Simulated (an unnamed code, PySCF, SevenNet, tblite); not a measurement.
**How well does each level of theory give the equilibrium lattice constant a of zinc-blende AlAs?**

Reference value: 5.649 Å (measured, static lattice: zero-point anharmonic expansion removed; as tabulated in Mejia-Rodriguez and Trickey (2018), arXiv:1807.09216).

| level (code) | value (Å) | error (%) |
|---|---|---|
| IPEA1-xTB (tblite) | 5.581 | -1.20 |
| SevenNet-0 | 5.728 | +1.40 |
| LDA (unnamed code) | 5.629 | -0.35 |
| PBE (unnamed code) | 5.728 | +1.40 |
| RPBE (unnamed code) | 5.772 | +2.18 |
| PBEsol-D3(BJ) (unnamed code) | 5.624 | -0.44 |
| HSE06 (unnamed code) | 5.682 | +0.58 |
| Hartree–Fock (unnamed code) | 5.745 | +1.70 |
| CCSD (PySCF) | 5.636 ± 0.02 | -0.23 |

Leaving aside IPEA1-xTB (doubt noted below): Of the ranked levels CCSD (-0.23 %) and LDA (-0.35 %) come nearest; the bar of ± 0.02 Å on CCSD is too wide to say which of the low-error levels is closest. Among them RPBE (+2.18 %) misses by most. Within 1 %: LDA, PBEsol-D3(BJ), HSE06, CCSD.

A ± on a computed value is a rough bar: the spread of its extrapolation, a floor set from checks against published values, or a statistical error. IPEA1-xTB: this parameter set was refitted to ionisation energies, not structures. IPEA1-xTB: the run uses a supercell at the zone centre in place of a k mesh. Cutoffs and k meshes differ between the levels. The unnamed code's density-functional and Hartree–Fock values are scalar-relativistic unless marked +SOC, with PAW data made under PBE.

Machine-learned potentials (SevenNet-0) are trained on DFT data: a solid inside that data is no test of them.

Differences are worked out from the printed values.

The unnamed code is a first-principles code.
